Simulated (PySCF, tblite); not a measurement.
# Ladder of methods for the cohesive energy of diamond-structure Si

Reference value: 4.68 ± 0.08 eV/atom (measured, from 0 K enthalpies of formation; zero-point vibration energy (9/8 kB θD) added; as tabulated in Csonka et al. (2009), arXiv:0903.4037).

**Question.** What do IPEA1-xTB, PBE, PBE0, MP2 give, and how far is each from the reference?

**Answer.** 
```tsv
level (code)	value (eV/atom)	cell (Å³/atom)	error (eV/atom)
IPEA1-xTB (tblite)	7.47	20.75	+2.79
PBE (PySCF)	4.49 ± 0.07	20.59	-0.19
PBE0 (PySCF)	4.51 ± 0.07	20.14	-0.17
MP2 (PySCF)	5.17 ± 0.1	19.72	+0.49
```

Leaving aside IPEA1-xTB (doubt noted below): Once the reference is moved by up to 0.08 eV/atom (a margin picked here for doubts on the reference and the settings) and values within 0.03 eV/atom count as equal, the nearest can be PBE0 (-0.17 eV/atom) or PBE (-0.19 eV/atom). Farthest off among them: MP2 (+0.49 eV/atom). Within 0.3 eV/atom: PBE, PBE0.

A ± on a computed value is a rough bar: the spread of its extrapolation, a floor set from checks against published values, or a statistical error. IPEA1-xTB: the free atoms are run in the same model without spin. IPEA1-xTB: this parameter set was refitted to ionisation energies, not structures. IPEA1-xTB: the run uses a supercell at the zone centre in place of a k mesh. Each level is taken at its own relaxed cell.

Differences are worked out from the printed values.
